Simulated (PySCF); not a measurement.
**UCCSD(T)/aug-cc-pVTZ run of OH (SMILES [OH])**

Aim: the vertical doublet–quartet gap of OH at UCCSD(T)/aug-cc-pVTZ, from 2 runs. The job is set up through a Python script.

Program for the calculation: PySCF 2.14.0.

2 further runs of the same task are left out: 2 set aside as unsound or not needed. Runs told in other sessions of the task aren't counted.

**Experimental background.**

The best established values for the free radical concern the A ²Σ⁺–X ²Π transition. Comb-referenced laser-induced fluorescence on a cold molecular beam puts the v = 0 origin of A at 971954529.2 MHz for ¹⁶OH and at 973940524.8 MHz for ¹⁶OD, the latter with errors of 0.021 and 0.062 MHz [1]. These are origins of an effective Hamiltonian written in N². The stretch is softer in A than in X, so zero-point energy lowers the origin by roughly 280 cm⁻¹ in OH and 200 cm⁻¹ in OD relative to the difference between the potential minima.

For OD, a fit to earlier term values gives 32528.873 cm⁻¹, counted from the lowest X level [2]. This is about 42 cm⁻¹ above the beam value because the zero of energy differs.

The rotational constants of A (v = 0) are 508601.5809 ± 0.0053 MHz for OH and 271124.841 ± 0.013 MHz for OD [1]. For X (v = 0), a global fit from earlier work gives 555661.4693 and 296158.6891 MHz [1], while another set based on earlier data has 18.5504 and 9.8831 cm⁻¹ [2]. The two OH values differ by about 0.016 cm⁻¹, probably through the form of the Hamiltonian. The spin-orbit constant of X in OH, also from earlier data, is −139.0746 cm⁻¹ [2].

Hyperfine constants of A (v = 0) come from fits that join the beam lines to earlier splittings. For the proton, b_F is 772.077 ± 0.026 MHz and c is 161.732 ± 0.068 MHz; for the deuteron they are 118.468 ± 0.020 and 24.863 ± 0.056 MHz, with eQq₀ = 0.277 ± 0.026 MHz [1]. The ratios of H to D, near 6.5, are those expected from the nuclear moments.

The D ²Σ⁻ state was measured by vacuum-ultraviolet Fourier-transform absorption in discharges through water vapour and helium. Counted from the lowest X level, its v = 0 and v = 1 origins are 81798.3457 ± 0.0084 and 84361.745 ± 0.033 cm⁻¹ in OH, and 81904.8700 ± 0.0092 and 83813.5024 ± 0.0059 cm⁻¹ in OD [2]. The vibrational intervals are thus 2563.40 and 1908.63 cm⁻¹. In OD, B is 8.22893 ± 0.00045 cm⁻¹ for v = 0 and 8.0568 ± 0.0059 cm⁻¹ for v = 1 [2].

Matrix values are less direct. The OH stretch lies at 3548.5 cm⁻¹ in irradiated, carbon-doped solid argon at 10 K [4]. A harmonic frequency for the free radical should be roughly 190 cm⁻¹ higher, mostly through anharmonicity, with some 20 cm⁻¹ due to the matrix. In solid neon at 7 K, OH from photolysed trace water shows sharp lines at 308 and 283 nm [3], which match the 0–0 and 1–0 bands of A–X.

The most doubtful value for structural comparison is B = 15.201 ± 0.014 cm⁻¹ for D (v = 0) in OH, a locally perturbed level fitted with higher-order terms [2]. It is about two per cent below what mass scaling from OD gives.

Sources

[1] "Precision spectra of $A\, ^2\Sigma^+,v'=0 \leftarrow X\, ^2\Pi_{3/2},v''=0,J''=3/2$ transitions in $^{16}$OH and $^{16}$OD" (2018, arXiv:1805.10194)
[2] "High-resolution one-photon absorption spectroscopy of the $D\,{}^2\Sigma^- \leftarrow X\,{}^2\Pi$ system of radical OH and OD" (2017, arXiv:1709.02509)
[3] "Can neutral and ionized PAHs be carriers of the UV extinction bump and the diffuse interstellar bands?" (2011, arXiv:1108.2972)
[4] "Laboratory experiments on the low temperature formation of carbonaceous grains in the ISM" (2017, arXiv:1710.08445)

This is context; the session makes no direct comparison.

**1. The molecule**

OH has 2 atoms, charge 0, and is taken as a doublet. SMILES: `[OH]`. The coordinates come from a GFN2-xTB relaxation.

Bond lengths: O1–H2 0.963 Å.

**2. A single-point energy at UCCSD(T)/aug-cc-pVTZ**

Input file input.py:

```python
from pyscf import gto, scf, cc

mol = gto.Mole()
mol.atom = '''
O    0.411770  -0.131830   0.212430
H   -0.411770   0.131830  -0.212430
'''
mol.verbose = 3
mol.spin = 1
mol.max_memory = 1860
mol.basis = 'aug-cc-pvtz'
mol.build()

hf = scf.UHF(mol)
hf.conv_tol = 1e-10
hf.kernel()
if not hf.converged:
    hf = hf.newton().run(hf.mo_coeff, hf.mo_occ)

mycc = cc.CCSD(hf, frozen=1)
mycc.kernel()
e_t = mycc.ccsd_t()
e_tot = mycc.e_tot + e_t
print(f'total energy: {e_tot:.8f} hartree')
```

Started as:

```
$ OMP_NUM_THREADS=1 python input.py
```

Output:

```text
converged SCF energy = -75.4218273547049  <S^2> = 0.75699968  2S+1 = 2.0069875
E(UCCSD) = -75.63964963244999  E_corr = -0.2178222777451221
UCCSD(T) correction = -0.00584921608391802
total energy: -75.64549885 hartree
```

It took 14 s on 1 thread of Arm Neoverse V1, shared host; peak memory 1.1 GiB.

**3. The quartet, same level**

Input file mol.xyz:

```xyz
2

O      0.411770    -0.131830     0.212430
H     -0.411770     0.131830    -0.212430
```

Input file run.py:

```python
from pyscf import gto, scf, cc

molecule = gto.Mole()
molecule.atom = 'mol.xyz'
molecule.verbose = 4
molecule.basis = 'aug-cc-pvtz'
molecule.max_memory = 1860
molecule.spin = 3
molecule.build()

mf = scf.UHF(molecule)
mf.conv_tol = 1e-10
mf.kernel()
if not mf.converged:
    mf = mf.newton().run(mf.mo_coeff, mf.mo_occ)

mycc = cc.CCSD(mf, frozen=1)
mycc.kernel()
e_t = mycc.ccsd_t()
e_final = mycc.e_tot + e_t
print('Final energy', e_final)
```

Started as:

```
$ OMP_NUM_THREADS=1 python run.py
```

Output:

```text
PySCF version 2.14.0

[INPUT] num. atoms = 2
[INPUT] num. electrons = 9
[INPUT] charge = 0
[INPUT] spin (= nelec alpha-beta = 2S) = 3
[INPUT] symmetry False subgroup None
[INPUT] Mole.unit = angstrom
[INPUT] Symbol           X                Y                Z      unit          X                Y                Z       unit  Magmom
[INPUT]  1 O      0.411770000000  -0.131830000000   0.212430000000 AA    0.778132526312  -0.249122595001   0.401434520641 Bohr   0.0
[INPUT]  2 H     -0.411770000000   0.131830000000  -0.212430000000 AA   -0.778132526312   0.249122595001  -0.401434520641 Bohr   0.0

nuclear repulsion = 4.39400761915188
number of shells = 22
number of NR pGTOs = 83
number of NR cGTOs = 69
basis = aug-cc-pvtz
ecp = {}

******** <class 'pyscf.scf.uhf.UHF'> ********
method = UHF
initial guess = minao
damping factor = 0
level_shift factor = 0
DIIS = <class 'pyscf.scf.diis.CDIIS'>
diis_start_cycle = 1
diis_space = 8
diis_damp = 0
SCF conv_tol = 1e-10
SCF conv_tol_grad = None
SCF max_cycles = 50
direct_scf = True
direct_scf_tol = 1e-13
number electrons alpha = 6  beta = 3
Set gradient conv threshold to 1e-05
init E= -75.0598338091462
[... the frontier-level lines of each cycle are left out ...]

[... 5 lines left out ...]
[... 46 lines left out ...]
converged SCF energy = -75.192785907776  <S^2> = 3.7595298  2S+1 = 4.004762
[... 1 line left out ...]
******** <class 'pyscf.cc.uccsd.UCCSD'> ********
CC2 = 0
CCSD nocc = (np.int64(5), np.int64(2)), nmo = (68, 68)
frozen orbitals 1
max_cycle = 50
direct = 0
conv_tol = 1e-07
conv_tol_normt = 1e-06
diis_space = 6
diis_start_cycle = 0
diis_start_energy_diff = 1e+09
Init t2, MP2 energy = -0.153483880663718
Init E_corr(UCCSD) = -0.153483880663795
cycle = 1  E_corr(UCCSD) = -0.167021804308842  dE = -0.0135379236  norm(t1,t2) = 0.0365608
cycle = 2  E_corr(UCCSD) = -0.170181585604865  dE = -0.0031597813  norm(t1,t2) = 0.0156538
cycle = 3  E_corr(UCCSD) = -0.172039897017909  dE = -0.00185831141  norm(t1,t2) = 0.00839734
cycle = 4  E_corr(UCCSD) = -0.171883400117783  dE = 0.0001564969  norm(t1,t2) = 0.00193792
cycle = 5  E_corr(UCCSD) = -0.171837664187658  dE = 4.57359301e-05  norm(t1,t2) = 0.000704885
cycle = 6  E_corr(UCCSD) = -0.171856072649181  dE = -1.84084615e-05  norm(t1,t2) = 0.000245813
cycle = 7  E_corr(UCCSD) = -0.171854185355631  dE = 1.88729355e-06  norm(t1,t2) = 8.31274e-05
cycle = 8  E_corr(UCCSD) = -0.171854447736293  dE = -2.62380662e-07  norm(t1,t2) = 2.81311e-05
cycle = 9  E_corr(UCCSD) = -0.171854799040404  dE = -3.51304111e-07  norm(t1,t2) = 9.57795e-06
cycle = 10  E_corr(UCCSD) = -0.171854788010687  dE = 1.10297171e-08  norm(t1,t2) = 3.44974e-06
cycle = 11  E_corr(UCCSD) = -0.171854678489777  dE = 1.0952091e-07  norm(t1,t2) = 1.1159e-06
cycle = 12  E_corr(UCCSD) = -0.171854657568914  dE = 2.09208621e-08  norm(t1,t2) = 3.14604e-07
UCCSD converged
E(UCCSD) = -75.36464056534493  E_corr = -0.1718546575689145
UCCSD(T) correction = -0.00376135038333993
Final energy -75.36840191572827
```

Run time: 14 s. Hardware: 1 thread of Arm Neoverse V1, shared host; peak memory 1.1 GiB.

**4. Summary of results**

Level: UCCSD(T)/aug-cc-pVTZ, 1 core orbital frozen.

| quantity | value |
| --- | --- |
| doublet: total energy | -75.64550 Eh |
| doublet: dipole moment (Hartree–Fock density) | 1.76 D |
| doublet: HOMO energy (Hartree–Fock orbitals) (highest over α and β) | -13.99 eV |
| doublet: LUMO energy (Hartree–Fock orbitals) (lowest over α and β) | 0.81 eV |
| doublet: correlation energy (1 core orbital frozen) | -223.7 mEh |
| doublet: (T) correction | -5.85 mEh |
| doublet: ⟨S²⟩ of the reference determinant | 0.757 |
| doublet: T1 diagnostic | 0.010 |
| quartet: total energy | -75.36840 Eh |
| quartet: dipole moment (Hartree–Fock density) | 3.35 D |
| quartet: HOMO energy (Hartree–Fock orbitals) (highest over α and β) | -5.31 eV |
| quartet: LUMO energy (Hartree–Fock orbitals) (lowest over α and β) | -1.98 eV |
| quartet: correlation energy (1 core orbital frozen) | -175.6 mEh |
| quartet: (T) correction | -3.76 mEh |
| quartet: ⟨S²⟩ of the reference determinant | 3.760 |
| quartet: T1 diagnostic | 0.014 |
| vertical energy of the quartet above the doublet | 7.540 eV |

In words: At this shape the quartet lies 7.54 eV (728 kJ/mol) above the doublet. The triples (doublet) make up 2.6 % of the correlation energy. The triples (quartet) make up 2.1 % of the correlation energy.
